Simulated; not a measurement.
# NH3 (triplet): B3LYP, wB97X-V, wB97M-V over a scan of the distance H1–H2 along a hydrogen transfer, 6-31G

Aim: run NH3 (triplet) with these functionals over a scan of the distance H1–H2 along a hydrogen transfer, and hold them against the top wave-function level at the same points.

Method: 6-31G, all electrons in the functionals; program: unnamed code, Gaussian basis.

To be run: B3LYP, wB97X-V, wB97M-V, at 0.693 Å; 0.745 Å; 0.820 Å; 0.895 Å; 0.970 Å; 1.046 Å; 1.121 Å; 1.196 Å; 1.271 Å.

6 further runs of the same task are left out: 6 that didn't finish.

**1. The geometry**

The geometry derives from fragments relaxed apart (PBE0/def2-TZVP) and kept rigid, so it is no stationary point. A hydrogen atom is moved between rigid fragments.

4 atoms, charge 0, spin multiplicity 3.

Atoms are counted from 1 here; the program's logs count them from 0.

Bond lengths: H1–H2 0.745 Å, N3–H4 1.040 Å.

No dispersion term is added; wB97X-V, wB97M-V hold VV10 nonlocal correlation. B3LYP takes the VWN-RPA correlation.

The geometry shown and the zero of energy belong to the point 0.745 Å. The yardstick, FCI, and other wave-function levels (R restricted, U unrestricted, valence and pair active spaces) come from earlier runs.

**2. B3LYP, 0.693 Å**

Input file in.yaml:

```yaml
crystal:
  periodic: [false, false, false]
  atoms:
    - {symbol: H, position_ang: [-2.094390, 0.059434, 0.000000]}
    - {symbol: H, position_ang: [-1.401390, 0.059434, 0.000000]}
    - {symbol: N, position_ang: [0.216610, 0.059434, 0.000000]}
    - {symbol: H, position_ang: [0.485692, -0.944792, 0.000000]}
basis:
  gaussian: {orbitals: 6-31G}
magnetization: {spin_polarized: true, initial_magnetization: 2}
hamiltonian: {xc: {name: B3LYP}}
```

Run with:

```console
dft run in.yaml --threads 1 --pin off --events-out ev --progress --plain --max-ram 2393MiB
```

The log of the run, shortened:

```text
Functional definition: B3LYP
  name "B3LYP"
  cite "Stephens, Devlin, Chabalowski & Frisch, J. Phys. Chem. 98, 11623 (1994) doi:10.1021/j100096a001"
  cite "Becke, Phys. Rev. A 38, 3098 (1988) doi:10.1103/PhysRevA.38.3098"
  cite "Lee, Yang & Parr, Phys. Rev. B 37, 785 (1988) doi:10.1103/PhysRevB.37.785"
  cite "Vosko, Wilk & Nusair, Can. J. Phys. 58, 1200 (1980) doi:10.1139/p80-159"
[...]
228 factors; integrals over basis functions are off by at most 1.3e-3 eV
[...]
mean field -1533.86241501 eV, -56.3684040624 hartree, gradient 2.6e-5 eV, S^2 2.005519; 0 other end points of the search recorded, 0 dependent functions left out
reference -1533.86254617 eV, -56.3684088824 hartree; 6, 4 occupied and 9, 11 virtual orbitals, 228 factors
Total energy: -1533.86254617 eV, -56.3684088824 hartree
```

Wall time 0.39 s (1 thread of Intel Xeon Platinum 8259CL at 2.50GHz, shared host).

From the report: ⟨S²⟩ of the determinant 2.006 (pure triplet: 2.00).

**3. B3LYP, 0.745 Å**

Input file in.yaml:

```yaml
crystal:
  periodic: [false, false, false]
  atoms:
    - {symbol: H, position_ang: [-2.097468, 0.059434, 0.000000]}
    - {symbol: H, position_ang: [-1.352468, 0.059434, 0.000000]}
    - {symbol: N, position_ang: [0.213532, 0.059434, 0.000000]}
    - {symbol: H, position_ang: [0.482614, -0.944792, 0.000000]}
basis:
  gaussian: {orbitals: 6-31G}
magnetization: {spin_polarized: true, initial_magnetization: 2}
hamiltonian: {xc: {name: B3LYP}}
```

The command is unchanged.

The log of the run, shortened:

```text
Functional definition: B3LYP
  name "B3LYP"
  cite "Stephens, Devlin, Chabalowski & Frisch, J. Phys. Chem. 98, 11623 (1994) doi:10.1021/j100096a001"
  cite "Becke, Phys. Rev. A 38, 3098 (1988) doi:10.1103/PhysRevA.38.3098"
  cite "Lee, Yang & Parr, Phys. Rev. B 37, 785 (1988) doi:10.1103/PhysRevB.37.785"
  cite "Vosko, Wilk & Nusair, Can. J. Phys. 58, 1200 (1980) doi:10.1139/p80-159"
[...]
228 factors; integrals over basis functions are off by at most 1.2e-3 eV
[...]
mean field -1533.91547589 eV, -56.3703540138 hartree, gradient 3.4e-5 eV, S^2 2.006303; 0 other end points of the search recorded, 0 dependent functions left out
reference -1533.91560866 eV, -56.3703588928 hartree; 6, 4 occupied and 9, 11 virtual orbitals, 228 factors
Total energy: -1533.91560866 eV, -56.3703588928 hartree
```

Wall time 0.66 s (1 thread of Intel Xeon Platinum 8259CL at 2.50GHz, shared host).

From the report: ⟨S²⟩ of the determinant 2.006 (pure triplet: 2.00).

**4. B3LYP, 0.820 Å**

Input file in.yaml:

```yaml
crystal:
  periodic: [false, false, false]
  atoms:
    - {symbol: H, position_ang: [-2.101907, 0.059434, 0.000000]}
    - {symbol: H, position_ang: [-1.281907, 0.059434, 0.000000]}
    - {symbol: N, position_ang: [0.209093, 0.059434, 0.000000]}
    - {symbol: H, position_ang: [0.478175, -0.944792, 0.000000]}
basis:
  gaussian: {orbitals: 6-31G}
magnetization: {spin_polarized: true, initial_magnetization: 2}
hamiltonian: {xc: {name: B3LYP}}
```

The command is unchanged.

The log of the run, shortened:

```text
Functional definition: B3LYP
  name "B3LYP"
  cite "Stephens, Devlin, Chabalowski & Frisch, J. Phys. Chem. 98, 11623 (1994) doi:10.1021/j100096a001"
  cite "Becke, Phys. Rev. A 38, 3098 (1988) doi:10.1103/PhysRevA.38.3098"
  cite "Lee, Yang & Parr, Phys. Rev. B 37, 785 (1988) doi:10.1103/PhysRevB.37.785"
  cite "Vosko, Wilk & Nusair, Can. J. Phys. 58, 1200 (1980) doi:10.1139/p80-159"
[...]
228 factors; integrals over basis functions are off by at most 1.0e-3 eV
[...]
mean field -1533.85839853 eV, -56.3682564594 hartree, gradient 3.7e-5 eV, S^2 2.008134; 0 other end points of the search recorded, 0 dependent functions left out
reference -1533.85853399 eV, -56.3682614374 hartree; 6, 4 occupied and 9, 11 virtual orbitals, 228 factors
Total energy: -1533.85853399 eV, -56.3682614374 hartree
```

Wall time 0.39 s (1 thread of Intel Xeon Platinum 8259CL at 2.50GHz, shared host).

From the report: ⟨S²⟩ of the determinant 2.008 (pure triplet: 2.00).

From 0.745 Å: +5.5 kJ/mol.

**5. B3LYP, 0.895 Å**

Input file in.yaml:

```yaml
crystal:
  periodic: [false, false, false]
  atoms:
    - {symbol: H, position_ang: [-2.106345, 0.059434, 0.000000]}
    - {symbol: H, position_ang: [-1.211345, 0.059434, 0.000000]}
    - {symbol: N, position_ang: [0.204655, 0.059434, 0.000000]}
    - {symbol: H, position_ang: [0.473736, -0.944792, 0.000000]}
basis:
  gaussian: {orbitals: 6-31G}
magnetization: {spin_polarized: true, initial_magnetization: 2}
hamiltonian: {xc: {name: B3LYP}}
```

Launched as before.

The log of the run, shortened:

```text
Functional definition: B3LYP
  name "B3LYP"
  cite "Stephens, Devlin, Chabalowski & Frisch, J. Phys. Chem. 98, 11623 (1994) doi:10.1021/j100096a001"
  cite "Becke, Phys. Rev. A 38, 3098 (1988) doi:10.1103/PhysRevA.38.3098"
  cite "Lee, Yang & Parr, Phys. Rev. B 37, 785 (1988) doi:10.1103/PhysRevB.37.785"
  cite "Vosko, Wilk & Nusair, Can. J. Phys. 58, 1200 (1980) doi:10.1139/p80-159"
[...]
228 factors; integrals over basis functions are off by at most 8.3e-4 eV
[...]
mean field -1533.73124983 eV, -56.3635838310 hartree, gradient 2.8e-5 eV, S^2 2.010788; 0 other end points of the search recorded, 0 dependent functions left out
reference -1533.73138846 eV, -56.3635889254 hartree; 6, 4 occupied and 9, 11 virtual orbitals, 228 factors
Total energy: -1533.73138846 eV, -56.3635889254 hartree
```

It took 0.42 s on 1 thread of Intel Xeon Platinum 8259CL at 2.50GHz, shared host.

From the report: ⟨S²⟩ of the determinant 2.011 (pure triplet: 2.00).

From 0.745 Å: +17.8 kJ/mol.

**6. B3LYP, 0.970 Å**

Input file in.yaml:

```yaml
crystal:
  periodic: [false, false, false]
  atoms:
    - {symbol: H, position_ang: [-2.110784, 0.059434, 0.000000]}
    - {symbol: H, position_ang: [-1.140784, 0.059434, 0.000000]}
    - {symbol: N, position_ang: [0.200216, 0.059434, 0.000000]}
    - {symbol: H, position_ang: [0.469298, -0.944792, 0.000000]}
basis:
  gaussian: {orbitals: 6-31G}
magnetization: {spin_polarized: true, initial_magnetization: 2}
hamiltonian: {xc: {name: B3LYP}}
```

The command is unchanged.

The log of the run, shortened:

```text
Functional definition: B3LYP
  name "B3LYP"
  cite "Stephens, Devlin, Chabalowski & Frisch, J. Phys. Chem. 98, 11623 (1994) doi:10.1021/j100096a001"
  cite "Becke, Phys. Rev. A 38, 3098 (1988) doi:10.1103/PhysRevA.38.3098"
  cite "Lee, Yang & Parr, Phys. Rev. B 37, 785 (1988) doi:10.1103/PhysRevB.37.785"
  cite "Vosko, Wilk & Nusair, Can. J. Phys. 58, 1200 (1980) doi:10.1139/p80-159"
[...]
228 factors; integrals over basis functions are off by at most 7.0e-4 eV
[...]
mean field -1533.60543932 eV, -56.3589603800 hartree, gradient 2.8e-5 eV, S^2 2.013452; 0 other end points of the search recorded, 0 dependent functions left out
reference -1533.60558129 eV, -56.3589655973 hartree; 6, 4 occupied and 9, 11 virtual orbitals, 228 factors
Total energy: -1533.60558129 eV, -56.3589655973 hartree
```

Run time: 0.42 s. Hardware: 1 thread of Intel Xeon Platinum 8259CL at 2.50GHz, shared host.

From the report: ⟨S²⟩ of the determinant 2.013 (pure triplet: 2.00).

From 0.745 Å: +29.9 kJ/mol.

**7. B3LYP, 1.046 Å**

Input file in.yaml:

```yaml
crystal:
  periodic: [false, false, false]
  atoms:
    - {symbol: H, position_ang: [-2.115282, 0.059434, 0.000000]}
    - {symbol: H, position_ang: [-1.069282, 0.059434, 0.000000]}
    - {symbol: N, position_ang: [0.195718, 0.059434, 0.000000]}
    - {symbol: H, position_ang: [0.464799, -0.944792, 0.000000]}
basis:
  gaussian: {orbitals: 6-31G}
magnetization: {spin_polarized: true, initial_magnetization: 2}
hamiltonian: {xc: {name: B3LYP}}
```

Same command.

The log of the run, shortened:

```text
Functional definition: B3LYP
  name "B3LYP"
  cite "Stephens, Devlin, Chabalowski & Frisch, J. Phys. Chem. 98, 11623 (1994) doi:10.1021/j100096a001"
  cite "Becke, Phys. Rev. A 38, 3098 (1988) doi:10.1103/PhysRevA.38.3098"
  cite "Lee, Yang & Parr, Phys. Rev. B 37, 785 (1988) doi:10.1103/PhysRevB.37.785"
  cite "Vosko, Wilk & Nusair, Can. J. Phys. 58, 1200 (1980) doi:10.1139/p80-159"
[...]
228 factors; integrals over basis functions are off by at most 6.1e-4 eV
[...]
mean field -1533.52362182 eV, -56.3559536423 hartree, gradient 2.6e-5 eV, S^2 2.014521; 0 other end points of the search recorded, 0 dependent functions left out
reference -1533.52376684 eV, -56.3559589715 hartree; 6, 4 occupied and 9, 11 virtual orbitals, 228 factors
Total energy: -1533.52376684 eV, -56.3559589715 hartree
```

Run time: 0.39 s. Hardware: 1 thread of Intel Xeon Platinum 8259CL at 2.50GHz, shared host.

From the report: ⟨S²⟩ of the determinant 2.015 (pure triplet: 2.00).

From 0.745 Å: +37.8 kJ/mol.

**8. B3LYP, 1.121 Å**

Input file in.yaml:

```yaml
crystal:
  periodic: [false, false, false]
  atoms:
    - {symbol: H, position_ang: [-2.119721, 0.059434, 0.000000]}
    - {symbol: H, position_ang: [-0.998721, 0.059434, 0.000000]}
    - {symbol: N, position_ang: [0.191279, 0.059434, 0.000000]}
    - {symbol: H, position_ang: [0.460361, -0.944792, 0.000000]}
basis:
  gaussian: {orbitals: 6-31G}
magnetization: {spin_polarized: true, initial_magnetization: 2}
hamiltonian: {xc: {name: B3LYP}}
```

The command is unchanged.

The log of the run, shortened:

```text
Functional definition: B3LYP
  name "B3LYP"
  cite "Stephens, Devlin, Chabalowski & Frisch, J. Phys. Chem. 98, 11623 (1994) doi:10.1021/j100096a001"
  cite "Becke, Phys. Rev. A 38, 3098 (1988) doi:10.1103/PhysRevA.38.3098"
  cite "Lee, Yang & Parr, Phys. Rev. B 37, 785 (1988) doi:10.1103/PhysRevB.37.785"
  cite "Vosko, Wilk & Nusair, Can. J. Phys. 58, 1200 (1980) doi:10.1139/p80-159"
[...]
228 factors; integrals over basis functions are off by at most 5.4e-4 eV
[...]
mean field -1533.49633362 eV, -56.3549508194 hartree, gradient 2.6e-5 eV, S^2 2.013107; 0 other end points of the search recorded, 0 dependent functions left out
reference -1533.49648095 eV, -56.3549562337 hartree; 6, 4 occupied and 9, 11 virtual orbitals, 228 factors
Total energy: -1533.49648095 eV, -56.3549562337 hartree
```

Wall time 0.39 s (1 thread of Intel Xeon Platinum 8259CL at 2.50GHz, shared host).

From the report: ⟨S²⟩ of the determinant 2.013 (pure triplet: 2.00).

From 0.745 Å: +40.4 kJ/mol.

**9. B3LYP, 1.196 Å**

Input file in.yaml:

```yaml
crystal:
  periodic: [false, false, false]
  atoms:
    - {symbol: H, position_ang: [-2.124160, 0.059434, 0.000000]}
    - {symbol: H, position_ang: [-0.928160, 0.059434, 0.000000]}
    - {symbol: N, position_ang: [0.186840, 0.059434, 0.000000]}
    - {symbol: H, position_ang: [0.455922, -0.944792, 0.000000]}
basis:
  gaussian: {orbitals: 6-31G}
magnetization: {spin_polarized: true, initial_magnetization: 2}
hamiltonian: {xc: {name: B3LYP}}
```

The command is unchanged.

The log of the run, shortened:

```text
Functional definition: B3LYP
  name "B3LYP"
  cite "Stephens, Devlin, Chabalowski & Frisch, J. Phys. Chem. 98, 11623 (1994) doi:10.1021/j100096a001"
  cite "Becke, Phys. Rev. A 38, 3098 (1988) doi:10.1103/PhysRevA.38.3098"
  cite "Lee, Yang & Parr, Phys. Rev. B 37, 785 (1988) doi:10.1103/PhysRevB.37.785"
  cite "Vosko, Wilk & Nusair, Can. J. Phys. 58, 1200 (1980) doi:10.1139/p80-159"
[...]
228 factors; integrals over basis functions are off by at most 4.5e-4 eV
[...]
mean field -1533.49034218 eV, -56.3547306379 hartree, gradient 4.2e-5 eV, S^2 2.010182; 0 other end points of the search recorded, 0 dependent functions left out
reference -1533.49049117 eV, -56.3547361134 hartree; 6, 4 occupied and 9, 11 virtual orbitals, 228 factors
Total energy: -1533.49049117 eV, -56.3547361134 hartree
```

Run time: 0.39 s. Hardware: 1 thread of Intel Xeon Platinum 8259CL at 2.50GHz, shared host.

From the report: ⟨S²⟩ of the determinant 2.010 (pure triplet: 2.00).

From 0.745 Å: +41.0 kJ/mol.

**10. B3LYP, 1.271 Å**

Input file in.yaml:

```yaml
crystal:
  periodic: [false, false, false]
  atoms:
    - {symbol: H, position_ang: [-2.128599, 0.059434, 0.000000]}
    - {symbol: H, position_ang: [-0.857599, 0.059434, 0.000000]}
    - {symbol: N, position_ang: [0.182401, 0.059434, 0.000000]}
    - {symbol: H, position_ang: [0.451483, -0.944792, 0.000000]}
basis:
  gaussian: {orbitals: 6-31G}
magnetization: {spin_polarized: true, initial_magnetization: 2}
hamiltonian: {xc: {name: B3LYP}}
```

Launched as before.

The log of the run, shortened:

```text
Functional definition: B3LYP
  name "B3LYP"
  cite "Stephens, Devlin, Chabalowski & Frisch, J. Phys. Chem. 98, 11623 (1994) doi:10.1021/j100096a001"
  cite "Becke, Phys. Rev. A 38, 3098 (1988) doi:10.1103/PhysRevA.38.3098"
  cite "Lee, Yang & Parr, Phys. Rev. B 37, 785 (1988) doi:10.1103/PhysRevB.37.785"
  cite "Vosko, Wilk & Nusair, Can. J. Phys. 58, 1200 (1980) doi:10.1139/p80-159"
[...]
228 factors; integrals over basis functions are off by at most 3.5e-4 eV
[...]
mean field -1533.43525399 eV, -56.3527061844 hartree, gradient 3.1e-5 eV, S^2 2.007262; 0 other end points of the search recorded, 0 dependent functions left out
reference -1533.43540425 eV, -56.3527117063 hartree; 6, 4 occupied and 9, 11 virtual orbitals, 228 factors
Total energy: -1533.43540425 eV, -56.3527117063 hartree
```

It took 0.39 s on 1 thread of Intel Xeon Platinum 8259CL at 2.50GHz, shared host.

From the report: ⟨S²⟩ of the determinant 2.007 (pure triplet: 2.00).

From 0.745 Å: +46.3 kJ/mol.

**11. wB97X-V, 0.693 Å**

Input file in.yaml:

```yaml
crystal:
  periodic: [false, false, false]
  atoms:
    - {symbol: H, position_ang: [-2.094390, 0.059434, 0.000000]}
    - {symbol: H, position_ang: [-1.401390, 0.059434, 0.000000]}
    - {symbol: N, position_ang: [0.216610, 0.059434, 0.000000]}
    - {symbol: H, position_ang: [0.485692, -0.944792, 0.000000]}
basis:
  gaussian: {orbitals: 6-31G}
magnetization: {spin_polarized: true, initial_magnetization: 2}
hamiltonian: {xc: {name: wB97X-V}}
```

The command is unchanged.

The log of the run, shortened:

```text
Functional definition: wB97X-V
  name "wB97X-V"
  cite "Mardirossian & Head-Gordon, Phys. Chem. Chem. Phys. 16, 9904 (2014) doi:10.1039/C3CP54374A"
  cite "Becke, J. Chem. Phys. 107, 8554 (1997) doi:10.1063/1.475007"
  cite "Vydrov & Van Voorhis, J. Chem. Phys. 133, 244103 (2010) doi:10.1063/1.3521275"
[...]
      + integral(e_c_pw_opposite_spin*poly(b97_u_opposite, cos0, cos1)) + vv10(b, c)
228 factors; integrals over basis functions are off by at most 1.3e-3 eV
78 factors; integrals over basis functions are off by at most 7.4e-6 eV
[...]
mean field -1532.99587198 eV, -56.3365591935 hartree, gradient 6.2e-5 eV, S^2 2.005906; 0 other end points of the search recorded, 0 dependent functions left out
reference -1532.99587143 eV, -56.3365591732 hartree; 6, 4 occupied and 9, 11 virtual orbitals, 228 factors
Total energy: -1532.99587143 eV, -56.3365591732 hartree
```

It took 1.5 s on 1 thread of Intel Xeon Platinum 8259CL at 2.50GHz, shared host.

From the report: ⟨S²⟩ of the determinant 2.006 (pure triplet: 2.00).

[end of part 1 of 3]
